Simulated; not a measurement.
# AlHO (singlet): CAM-B3LYP, wB97M-V over a scan of the distance Al1–O2, 6-31G

How well do these functionals follow the top wave-function level for AlHO (singlet) over a scan of the distance Al1–O2?

Computed with an electronic-structure code, Gaussian basis. Level: 6-31G, all electrons in the functionals.

To be run: CAM-B3LYP, wB97M-V, at 1.352 Å; 1.544 Å; 1.675 Å; 1.797 Å; 2.082 Å; 2.353 Å; 2.625 Å; 3.097 Å; 3.639 Å; 4.607 Å; 5.687 Å.

41 further runs of the same task are left out: 24 for a known fault of the program, 12 that didn't finish, 5 set aside as unsound or not needed.

### Step 1. What is computed

The geometry derives from a PBE0/def2-TZVP stationary point (not a proven minimum). One bond is set to the value named and the two fragments are kept rigid.

3 atoms, charge 0, spin multiplicity 1.

Atoms are counted from 1 here; the program's logs count them from 0.

Bond lengths: Al1–O2 1.674 Å, O2–H3 0.950 Å. Angles: Al1–O2–H3 180.0°.

No dispersion term is added; wB97M-V holds VV10 nonlocal correlation.

The geometry shown and the zero of energy belong to the point 1.675 Å. The yardstick, FCI, and other wave-function levels (R restricted, U unrestricted, valence and pair active spaces) come from earlier runs.

### Step 2. CAM-B3LYP, 1.352 Å

Contents of in.yaml:

```yaml
crystal:
  periodic: [false, false, false]
  atoms:
    - {symbol: Al, position_ang: [0.000000, 0.000000, 1.218012]}
    - {symbol: O, position_ang: [0.000000, 0.000000, -0.133988]}
    - {symbol: H, position_ang: [0.000000, 0.000000, -1.084024]}
basis:
  gaussian: {orbitals: 6-31G}
hamiltonian: {xc: {name: CAM-B3LYP}}
```

The run is started by

```
> dft run in.yaml --threads 1 --pin off --events-out ev --progress --plain --max-ram 2393MiB
```

Log:

```text
Functional definition: CAM-B3LYP
  name "CAM-B3LYP"
  cite "Yanai, Tew & Handy, Chem. Phys. Lett. 393, 51 (2004) doi:10.1016/j.cplett.2004.06.011"
  cite "Iikura, Tsuneda, Yanai & Hirao, J. Chem. Phys. 115, 3540 (2001) doi:10.1063/1.1383587"
  cite "Becke, Phys. Rev. A 38, 3098 (1988) doi:10.1103/PhysRevA.38.3098"
  cite "Lee, Yang & Parr, Phys. Rev. B 37, 785 (1988) doi:10.1103/PhysRevB.37.785"
  cite "Vosko, Wilk & Nusair, Can. J. Phys. 58, 1200 (1980) doi:10.1139/p80-159"
  parameter alpha = 0.19
  parameter beta = 0.46
  parameter omega = 0.33/bohr
  parameter ac = 0.81
  # Exact exchange under (alpha + beta erf(omega r))/r, Becke's under what is left of 1/r.
  exchange = (1 - alpha - beta)*b88_x + beta*b88_x_sr(omega) + alpha*exact_x + beta*exact_x_lr(omega)
  correlation = (1 - ac)*vwn5_c + ac*lyp_c
250 factors; integrals over basis functions are off by at most 2.8e-4 eV
129 factors; integrals over basis functions are off by at most 2.6e-6 eV
mean field evaluation 1: about -8650.3230 eV, gradient 5.7e1 eV
mean field evaluation 2: about -8642.9235 eV, gradient 8.5e1 eV
mean field evaluation 4: about -8656.0686 eV, gradient 2.4e-1 eV
mean field evaluation 8: about -8656.0651 eV, gradient 1.4e-2 eV
mean field -8656.06510782 eV, -318.1045254207 hartree, gradient 1.6e-5 eV, S^2 0.000000; 0 other end points of the search recorded, 0 dependent functions left out
reference -8656.06518833 eV, -318.1045283794 hartree; 11, 11 occupied and 13, 13 virtual orbitals, 250 factors
Total energy: -8656.06518833 eV, -318.1045283794 hartree
```

It took 0.48 s on 1 thread of Arm Neoverse V1, shared host.

### Step 3. CAM-B3LYP, 1.544 Å

Contents of in.yaml:

```yaml
crystal:
  periodic: [false, false, false]
  atoms:
    - {symbol: Al, position_ang: [0.000000, 0.000000, 1.346012]}
    - {symbol: O, position_ang: [0.000000, 0.000000, -0.197988]}
    - {symbol: H, position_ang: [0.000000, 0.000000, -1.148024]}
basis:
  gaussian: {orbitals: 6-31G}
hamiltonian: {xc: {name: CAM-B3LYP}}
```

Launched as before.

Log (excerpt; [...] marks lines left out):

```text
Functional definition: CAM-B3LYP
  name "CAM-B3LYP"
  cite "Yanai, Tew & Handy, Chem. Phys. Lett. 393, 51 (2004) doi:10.1016/j.cplett.2004.06.011"
  cite "Iikura, Tsuneda, Yanai & Hirao, J. Chem. Phys. 115, 3540 (2001) doi:10.1063/1.1383587"
  cite "Becke, Phys. Rev. A 38, 3098 (1988) doi:10.1103/PhysRevA.38.3098"
  cite "Lee, Yang & Parr, Phys. Rev. B 37, 785 (1988) doi:10.1103/PhysRevB.37.785"
  cite "Vosko, Wilk & Nusair, Can. J. Phys. 58, 1200 (1980) doi:10.1139/p80-159"
[...]
  # Exact exchange under (alpha + beta erf(omega r))/r, Becke's under what is left of 1/r.
[...]
248 factors; integrals over basis functions are off by at most 2.9e-4 eV
129 factors; integrals over basis functions are off by at most 3.1e-6 eV
[...]
mean field -8658.83901850 eV, -318.2064647579 hartree, gradient 2.1e-5 eV, S^2 0.000000; 0 other end points of the search recorded, 0 dependent functions left out
reference -8658.83910120 eV, -318.2064677973 hartree; 11, 11 occupied and 13, 13 virtual orbitals, 248 factors
Total energy: -8658.83910120 eV, -318.2064677973 hartree
```

Run time: 0.48 s. Hardware: 1 thread of Arm Neoverse V1, shared host.

### Step 4. CAM-B3LYP, 1.675 Å

Contents of in.yaml:

```yaml
crystal:
  periodic: [false, false, false]
  atoms:
    - {symbol: Al, position_ang: [0.000000, 0.000000, 1.432992]}
    - {symbol: O, position_ang: [0.000000, 0.000000, -0.241478]}
    - {symbol: H, position_ang: [0.000000, 0.000000, -1.191514]}
basis:
  gaussian: {orbitals: 6-31G}
hamiltonian: {xc: {name: CAM-B3LYP}}
```

Launched as before.

Log (excerpt; [...] marks lines left out):

```text
Functional definition: CAM-B3LYP
  name "CAM-B3LYP"
  cite "Yanai, Tew & Handy, Chem. Phys. Lett. 393, 51 (2004) doi:10.1016/j.cplett.2004.06.011"
  cite "Iikura, Tsuneda, Yanai & Hirao, J. Chem. Phys. 115, 3540 (2001) doi:10.1063/1.1383587"
  cite "Becke, Phys. Rev. A 38, 3098 (1988) doi:10.1103/PhysRevA.38.3098"
  cite "Lee, Yang & Parr, Phys. Rev. B 37, 785 (1988) doi:10.1103/PhysRevB.37.785"
  cite "Vosko, Wilk & Nusair, Can. J. Phys. 58, 1200 (1980) doi:10.1139/p80-159"
[...]
  # Exact exchange under (alpha + beta erf(omega r))/r, Becke's under what is left of 1/r.
[...]
246 factors; integrals over basis functions are off by at most 3.0e-4 eV
129 factors; integrals over basis functions are off by at most 3.6e-6 eV
[...]
mean field -8659.27193651 eV, -318.2223742014 hartree, gradient 1.5e-5 eV, S^2 0.000000; 0 other end points of the search recorded, 0 dependent functions left out
reference -8659.27201978 eV, -318.2223772616 hartree; 11, 11 occupied and 13, 13 virtual orbitals, 246 factors
Total energy: -8659.27201978 eV, -318.2223772616 hartree
```

Run time: 0.48 s. Hardware: 1 thread of Arm Neoverse V1, shared host.

### Step 5. CAM-B3LYP, 1.797 Å

Contents of in.yaml:

```yaml
crystal:
  periodic: [false, false, false]
  atoms:
    - {symbol: Al, position_ang: [0.000000, 0.000000, 1.514679]}
    - {symbol: O, position_ang: [0.000000, 0.000000, -0.282321]}
    - {symbol: H, position_ang: [0.000000, 0.000000, -1.232357]}
basis:
  gaussian: {orbitals: 6-31G}
hamiltonian: {xc: {name: CAM-B3LYP}}
```

Launched as before.

Log (excerpt; [...] marks lines left out):

```text
Functional definition: CAM-B3LYP
  name "CAM-B3LYP"
  cite "Yanai, Tew & Handy, Chem. Phys. Lett. 393, 51 (2004) doi:10.1016/j.cplett.2004.06.011"
  cite "Iikura, Tsuneda, Yanai & Hirao, J. Chem. Phys. 115, 3540 (2001) doi:10.1063/1.1383587"
  cite "Becke, Phys. Rev. A 38, 3098 (1988) doi:10.1103/PhysRevA.38.3098"
  cite "Lee, Yang & Parr, Phys. Rev. B 37, 785 (1988) doi:10.1103/PhysRevB.37.785"
  cite "Vosko, Wilk & Nusair, Can. J. Phys. 58, 1200 (1980) doi:10.1139/p80-159"
[...]
  # Exact exchange under (alpha + beta erf(omega r))/r, Becke's under what is left of 1/r.
[...]
245 factors; integrals over basis functions are off by at most 3.0e-4 eV
129 factors; integrals over basis functions are off by at most 4.0e-6 eV
[...]
mean field -8659.17386376 eV, -318.2187700945 hartree, gradient 3.0e-5 eV, S^2 0.000000; 0 other end points of the search recorded, 0 dependent functions left out
reference -8659.17394759 eV, -318.2187731749 hartree; 11, 11 occupied and 13, 13 virtual orbitals, 245 factors
Total energy: -8659.17394759 eV, -318.2187731749 hartree
```

Wall time 0.48 s (1 thread of Arm Neoverse V1, shared host).

From 1.675 Å: +9.5 kJ/mol.

### Step 6. CAM-B3LYP, 2.082 Å

Contents of in.yaml:

```yaml
crystal:
  periodic: [false, false, false]
  atoms:
    - {symbol: Al, position_ang: [0.000000, 0.000000, -1.704679]}
    - {symbol: O, position_ang: [0.000000, 0.000000, 0.377321]}
    - {symbol: H, position_ang: [0.000000, 0.000000, 1.327357]}
basis:
  gaussian: {orbitals: 6-31G}
hamiltonian: {xc: {name: CAM-B3LYP}}
```

The command is unchanged.

Log (excerpt; [...] marks lines left out):

```text
Functional definition: CAM-B3LYP
  name "CAM-B3LYP"
  cite "Yanai, Tew & Handy, Chem. Phys. Lett. 393, 51 (2004) doi:10.1016/j.cplett.2004.06.011"
  cite "Iikura, Tsuneda, Yanai & Hirao, J. Chem. Phys. 115, 3540 (2001) doi:10.1063/1.1383587"
  cite "Becke, Phys. Rev. A 38, 3098 (1988) doi:10.1103/PhysRevA.38.3098"
  cite "Lee, Yang & Parr, Phys. Rev. B 37, 785 (1988) doi:10.1103/PhysRevB.37.785"
  cite "Vosko, Wilk & Nusair, Can. J. Phys. 58, 1200 (1980) doi:10.1139/p80-159"
[...]
  # Exact exchange under (alpha + beta erf(omega r))/r, Becke's under what is left of 1/r.
[...]
245 factors; integrals over basis functions are off by at most 3.5e-4 eV
129 factors; integrals over basis functions are off by at most 4.7e-6 eV
[...]
mean field -8658.17906709 eV, -318.1822119909 hartree, gradient 2.2e-5 eV, S^2 0.000000; 0 other end points of the search recorded, 0 dependent functions left out
reference -8658.17915484 eV, -318.1822152156 hartree; 11, 11 occupied and 13, 13 virtual orbitals, 245 factors
Total energy: -8658.17915484 eV, -318.1822152156 hartree
```

It took 0.48 s on 1 thread of Arm Neoverse V1, shared host.

From 1.675 Å: +105.4 kJ/mol.

### Step 7. CAM-B3LYP, 2.353 Å

Contents of in.yaml:

```yaml
crystal:
  periodic: [false, false, false]
  atoms:
    - {symbol: Al, position_ang: [0.000000, 0.000000, 1.885345]}
    - {symbol: O, position_ang: [0.000000, 0.000000, -0.467655]}
    - {symbol: H, position_ang: [0.000000, 0.000000, -1.417691]}
basis:
  gaussian: {orbitals: 6-31G}
hamiltonian: {xc: {name: CAM-B3LYP}}
```

Launched as before.

Log (excerpt; [...] marks lines left out):

```text
Functional definition: CAM-B3LYP
  name "CAM-B3LYP"
  cite "Yanai, Tew & Handy, Chem. Phys. Lett. 393, 51 (2004) doi:10.1016/j.cplett.2004.06.011"
  cite "Iikura, Tsuneda, Yanai & Hirao, J. Chem. Phys. 115, 3540 (2001) doi:10.1063/1.1383587"
  cite "Becke, Phys. Rev. A 38, 3098 (1988) doi:10.1103/PhysRevA.38.3098"
  cite "Lee, Yang & Parr, Phys. Rev. B 37, 785 (1988) doi:10.1103/PhysRevB.37.785"
  cite "Vosko, Wilk & Nusair, Can. J. Phys. 58, 1200 (1980) doi:10.1139/p80-159"
[...]
  # Exact exchange under (alpha + beta erf(omega r))/r, Becke's under what is left of 1/r.
[...]
245 factors; integrals over basis functions are off by at most 3.9e-4 eV
129 factors; integrals over basis functions are off by at most 5.4e-6 eV
[...]
mean field -8657.02169353 eV, -318.1396792973 hartree, gradient 5.7e-5 eV, S^2 0.000000; 0 other end points of the search recorded, 0 dependent functions left out
reference -8657.02178489 eV, -318.1396826546 hartree; 11, 11 occupied and 13, 13 virtual orbitals, 245 factors
Total energy: -8657.02178489 eV, -318.1396826546 hartree
```

Wall time 0.6 s (1 thread of Arm Neoverse V1, shared host).

From 1.675 Å: +217.1 kJ/mol.

### Step 8. CAM-B3LYP, 2.625 Å

Contents of in.yaml:

```yaml
crystal:
  periodic: [false, false, false]
  atoms:
    - {symbol: Al, position_ang: [0.000000, 0.000000, 2.066679]}
    - {symbol: O, position_ang: [0.000000, 0.000000, -0.558321]}
    - {symbol: H, position_ang: [0.000000, 0.000000, -1.508357]}
basis:
  gaussian: {orbitals: 6-31G}
hamiltonian: {xc: {name: CAM-B3LYP}}
```

Launched as before.

Log (excerpt; [...] marks lines left out):

```text
Functional definition: CAM-B3LYP
  name "CAM-B3LYP"
  cite "Yanai, Tew & Handy, Chem. Phys. Lett. 393, 51 (2004) doi:10.1016/j.cplett.2004.06.011"
  cite "Iikura, Tsuneda, Yanai & Hirao, J. Chem. Phys. 115, 3540 (2001) doi:10.1063/1.1383587"
  cite "Becke, Phys. Rev. A 38, 3098 (1988) doi:10.1103/PhysRevA.38.3098"
  cite "Lee, Yang & Parr, Phys. Rev. B 37, 785 (1988) doi:10.1103/PhysRevB.37.785"
  cite "Vosko, Wilk & Nusair, Can. J. Phys. 58, 1200 (1980) doi:10.1139/p80-159"
[...]
  # Exact exchange under (alpha + beta erf(omega r))/r, Becke's under what is left of 1/r.
[...]
245 factors; integrals over basis functions are off by at most 4.0e-4 eV
129 factors; integrals over basis functions are off by at most 5.3e-6 eV
[...]
mean field -8655.97701987 eV, -318.1012882484 hartree, gradient 2.7e-5 eV, S^2 0.000000; 0 other end points of the search recorded, 0 dependent functions left out
reference -8655.97711146 eV, -318.1012916142 hartree; 11, 11 occupied and 13, 13 virtual orbitals, 245 factors
Total energy: -8655.97711146 eV, -318.1012916142 hartree
```

Wall time 0.45 s (1 thread of Arm Neoverse V1, shared host).

From 1.675 Å: +317.9 kJ/mol.

### Step 9. CAM-B3LYP, 3.097 Å

Contents of in.yaml:

```yaml
crystal:
  periodic: [false, false, false]
  atoms:
    - {symbol: Al, position_ang: [0.000000, 0.000000, 2.381345]}
    - {symbol: O, position_ang: [0.000000, 0.000000, -0.715655]}
    - {symbol: H, position_ang: [0.000000, 0.000000, -1.665691]}
basis:
  gaussian: {orbitals: 6-31G}
magnetization: {spin_polarized: true, initial_magnetization: 0}
hamiltonian: {xc: {name: CAM-B3LYP}}
```

The command is unchanged.

Log (excerpt; [...] marks lines left out):

```text
Functional definition: CAM-B3LYP
  name "CAM-B3LYP"
  cite "Yanai, Tew & Handy, Chem. Phys. Lett. 393, 51 (2004) doi:10.1016/j.cplett.2004.06.011"
  cite "Iikura, Tsuneda, Yanai & Hirao, J. Chem. Phys. 115, 3540 (2001) doi:10.1063/1.1383587"
  cite "Becke, Phys. Rev. A 38, 3098 (1988) doi:10.1103/PhysRevA.38.3098"
  cite "Lee, Yang & Parr, Phys. Rev. B 37, 785 (1988) doi:10.1103/PhysRevB.37.785"
  cite "Vosko, Wilk & Nusair, Can. J. Phys. 58, 1200 (1980) doi:10.1139/p80-159"
[...]
  # Exact exchange under (alpha + beta erf(omega r))/r, Becke's under what is left of 1/r.
[...]
245 factors; integrals over basis functions are off by at most 4.1e-4 eV
129 factors; integrals over basis functions are off by at most 6.0e-6 eV
[...]
mean field -8654.71317800 eV, -318.0548429163 hartree, gradient 2.4e-5 eV, S^2 0.479459; 9 other end points of the search recorded, 0 dependent functions left out
reference -8654.71326868 eV, -318.0548462486 hartree; 11, 11 occupied and 13, 13 virtual orbitals, 245 factors
Total energy: -8654.71326868 eV, -318.0548462486 hartree
```

Run time: 3.7 s. Hardware: 1 thread of Arm Neoverse V1, shared host.

From the report: ⟨S²⟩ of the determinant 0.479 (pure singlet: 0.00).

From 1.675 Å: +439.9 kJ/mol.

### Step 10. CAM-B3LYP, 3.639 Å

Contents of in.yaml:

```yaml
crystal:
  periodic: [false, false, false]
  atoms:
    - {symbol: Al, position_ang: [0.000000, 0.000000, 2.742679]}
    - {symbol: O, position_ang: [0.000000, 0.000000, -0.896321]}
    - {symbol: H, position_ang: [0.000000, 0.000000, -1.846357]}
basis:
  gaussian: {orbitals: 6-31G}
magnetization: {spin_polarized: true, initial_magnetization: 0}
hamiltonian: {xc: {name: CAM-B3LYP}}
```

Launched as before.

Log (excerpt; [...] marks lines left out):

```text
Functional definition: CAM-B3LYP
  name "CAM-B3LYP"
  cite "Yanai, Tew & Handy, Chem. Phys. Lett. 393, 51 (2004) doi:10.1016/j.cplett.2004.06.011"
  cite "Iikura, Tsuneda, Yanai & Hirao, J. Chem. Phys. 115, 3540 (2001) doi:10.1063/1.1383587"
  cite "Becke, Phys. Rev. A 38, 3098 (1988) doi:10.1103/PhysRevA.38.3098"
  cite "Lee, Yang & Parr, Phys. Rev. B 37, 785 (1988) doi:10.1103/PhysRevB.37.785"
  cite "Vosko, Wilk & Nusair, Can. J. Phys. 58, 1200 (1980) doi:10.1139/p80-159"
[...]
  # Exact exchange under (alpha + beta erf(omega r))/r, Becke's under what is left of 1/r.
[...]
245 factors; integrals over basis functions are off by at most 4.2e-4 eV
129 factors; integrals over basis functions are off by at most 7.6e-6 eV
[...]
mean field -8654.20902731 eV, -318.0363157201 hartree, gradient 5.9e-6 eV, S^2 0.770247; 10 other end points of the search recorded, 0 dependent functions left out
reference -8654.20912015 eV, -318.0363191319 hartree; 11, 11 occupied and 13, 13 virtual orbitals, 245 factors
Total energy: -8654.20912015 eV, -318.0363191319 hartree
```

It took 4.1 s on 1 thread of Arm Neoverse V1, shared host.

From the report: ⟨S²⟩ of the determinant 0.770 (pure singlet: 0.00). The determinant is far from a pure spin state, so its energy mixes those of several spin states (harmless only where they are near-degenerate, as at dissociation).

From 1.675 Å: +488.5 kJ/mol.

### Step 11. CAM-B3LYP, 4.607 Å

Contents of in.yaml:

```yaml
crystal:
  periodic: [false, false, false]
  atoms:
    - {symbol: Al, position_ang: [0.000000, 0.000000, 3.388012]}
    - {symbol: O, position_ang: [0.000000, 0.000000, -1.218988]}
    - {symbol: H, position_ang: [0.000000, 0.000000, -2.169024]}
basis:
  gaussian: {orbitals: 6-31G}
magnetization: {spin_polarized: true, initial_magnetization: 0}
hamiltonian: {xc: {name: CAM-B3LYP}}
```

Same command.

Log (excerpt; [...] marks lines left out):

```text
Functional definition: CAM-B3LYP
  name "CAM-B3LYP"
  cite "Yanai, Tew & Handy, Chem. Phys. Lett. 393, 51 (2004) doi:10.1016/j.cplett.2004.06.011"
  cite "Iikura, Tsuneda, Yanai & Hirao, J. Chem. Phys. 115, 3540 (2001) doi:10.1063/1.1383587"
  cite "Becke, Phys. Rev. A 38, 3098 (1988) doi:10.1103/PhysRevA.38.3098"
  cite "Lee, Yang & Parr, Phys. Rev. B 37, 785 (1988) doi:10.1103/PhysRevB.37.785"
  cite "Vosko, Wilk & Nusair, Can. J. Phys. 58, 1200 (1980) doi:10.1139/p80-159"
[...]
  # Exact exchange under (alpha + beta erf(omega r))/r, Becke's under what is left of 1/r.
[...]
245 factors; integrals over basis functions are off by at most 4.3e-4 eV
129 factors; integrals over basis functions are off by at most 7.9e-6 eV
[...]
mean field -8653.96147005 eV, -318.0272181584 hartree, gradient 5.6e-6 eV, S^2 0.965680; 8 other end points of the search recorded, 0 dependent functions left out
reference -8653.96156795 eV, -318.0272217562 hartree; 11, 11 occupied and 13, 13 virtual orbitals, 245 factors
Total energy: -8653.96156795 eV, -318.0272217562 hartree
```

Run time: 4.3 s. Hardware: 1 thread of Arm Neoverse V1, shared host.

From the report: ⟨S²⟩ of the determinant 0.966 (pure singlet: 0.00). The determinant is far from a pure spin state, so its energy mixes those of several spin states (harmless only where they are near-degenerate, as at dissociation).

From 1.675 Å: +512.4 kJ/mol.

### Step 12. CAM-B3LYP, 5.687 Å

Contents of in.yaml:

```yaml
crystal:
  periodic: [false, false, false]
  atoms:
    - {symbol: Al, position_ang: [0.000000, 0.000000, 4.108012]}
    - {symbol: O, position_ang: [0.000000, 0.000000, -1.578988]}
    - {symbol: H, position_ang: [0.000000, 0.000000, -2.529024]}
basis:
  gaussian: {orbitals: 6-31G}
magnetization: {spin_polarized: true, initial_magnetization: 0}
hamiltonian: {xc: {name: CAM-B3LYP}}
```

Launched as before.

Log (excerpt; [...] marks lines left out):

```text
Functional definition: CAM-B3LYP
  name "CAM-B3LYP"
  cite "Yanai, Tew & Handy, Chem. Phys. Lett. 393, 51 (2004) doi:10.1016/j.cplett.2004.06.011"
  cite "Iikura, Tsuneda, Yanai & Hirao, J. Chem. Phys. 115, 3540 (2001) doi:10.1063/1.1383587"
  cite "Becke, Phys. Rev. A 38, 3098 (1988) doi:10.1103/PhysRevA.38.3098"
  cite "Lee, Yang & Parr, Phys. Rev. B 37, 785 (1988) doi:10.1103/PhysRevB.37.785"
  cite "Vosko, Wilk & Nusair, Can. J. Phys. 58, 1200 (1980) doi:10.1139/p80-159"
[...]
  # Exact exchange under (alpha + beta erf(omega r))/r, Becke's under what is left of 1/r.
[...]
245 factors; integrals over basis functions are off by at most 4.3e-4 eV
129 factors; integrals over basis functions are off by at most 3.2e-6 eV
[...]
mean field -8653.92315609 eV, -318.0258101463 hartree, gradient 4.3e-6 eV, S^2 1.000931; 7 other end points of the search recorded, 0 dependent functions left out
reference -8653.92325807 eV, -318.0258138941 hartree; 11, 11 occupied and 13, 13 virtual orbitals, 245 factors
Total energy: -8653.92325807 eV, -318.0258138941 hartree
```

It took 4 s on 1 thread of Arm Neoverse V1, shared host.

From the report: ⟨S²⟩ of the determinant 1.001 (pure singlet: 0.00). The determinant is far from a pure spin state, so its energy mixes those of several spin states (harmless only where they are near-degenerate, as at dissociation).

From 1.675 Å: +516.1 kJ/mol.

### Step 13. wB97M-V, 1.352 Å

Contents of in.yaml:

```yaml
crystal:
  periodic: [false, false, false]
  atoms:
    - {symbol: Al, position_ang: [0.000000, 0.000000, 1.218012]}
    - {symbol: O, position_ang: [0.000000, 0.000000, -0.133988]}
    - {symbol: H, position_ang: [0.000000, 0.000000, -1.084024]}
basis:
  gaussian: {orbitals: 6-31G}
hamiltonian: {xc: {name: wB97M-V}}
output: {forces: true, orbitals: {seedname: orbitals}}
```

The command is unchanged.

Log (excerpt; [...] marks lines left out):

```text
Functional definition: wB97M-V
  name "wB97M-V"
  cite "Mardirossian & Head-Gordon, J. Chem. Phys. 144, 214110 (2016) doi:10.1063/1.4952647"
  cite "Becke, J. Chem. Phys. 107, 8554 (1997) doi:10.1063/1.475007"
  cite "Vydrov & Van Voorhis, J. Chem. Phys. 133, 244103 (2010) doi:10.1063/1.3521275"
  # Of w^i u^j: cxij and so on, Table III.
[...]
  gx(w, u) = 1 - cx + cx01*u + cx10*w
  gss(w, u) = css00 + css04*u^4 + css10*w + css20*w^2 + css43*w^4*u^3
  gos(w, u) = cos00 + cos10*w + (cos20 + cos21*u)*w^2 + (cos60 + cos61*u)*w^6
[...]
      + integral(e_c_pw_mod_opposite_spin*gos(b97_w_opposite, b97_u_opposite)) + vv10(b, c)
250 factors; integrals over basis functions are off by at most 2.8e-4 eV
120 factors; integrals over basis functions are off by at most 3.2e-6 eV
[...]
mean field -8655.67677377 eV, -318.0902544075 hartree, gradient 9.1e-6 eV, S^2 0.000000; 0 other end points of the search recorded, 0 dependent functions left out
[...]
reference -8655.67680702 eV, -318.0902556297 hartree; 11, 11 occupied and 13, 13 virtual orbitals, 250 factors
Total energy: -8655.67680702 eV, -318.0902556297 hartree
Atom 0 at     0.000000     0.000000     1.218012 Å, force     0.000000     0.000000    25.700543 eV/Å
Atom 1 at     0.000000     0.000000    -0.133988 Å, force     0.000000     0.000000   -25.751115 eV/Å
Atom 2 at     0.000000     0.000000    -1.084024 Å, force    -0.000000    -0.000000     0.050571 eV/Å
Dipole moment:    -0.000000    -0.000000    -0.531324 e Å
```

It took 2.2 s on 1 thread of Arm Neoverse V1, shared host.

(Continued in part 2 of 2.)
